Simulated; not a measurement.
According to PBE (plane waves, PAW), ZrSi$_{2}$ in the orthorhombic phase (Cmcm; Zr on 4c, Si on 4c, Si on 4c) relaxes to a = 3.706 Å, b = 14.802 Å, c = 3.677 Å. Against the elements it lies at -0.66 eV/atom, with no fitted shifts.

Electronic character: metallic (no gap).

Measured, for comparison: ΔH_f (eV/atom) -0.62 [room temperature; 298 K; as given in Amanda Wang, Ryan Kingsbury, Matthew McDermott et al., Scientific Reports (2021), doi:10.1038/s41598-021-94550-5] against -0.66. The calculation is for a static lattice.

The cell was relaxed with PBE under the symmetry of its start. The run is not spin-polarised. The references are the lowest solids computed at this level, not always the standard phases. Scalar-relativistic: spin–orbit coupling is off unless named, which matters more the heavier the elements.

Potentials: the earlier of the program's two PAW sets.
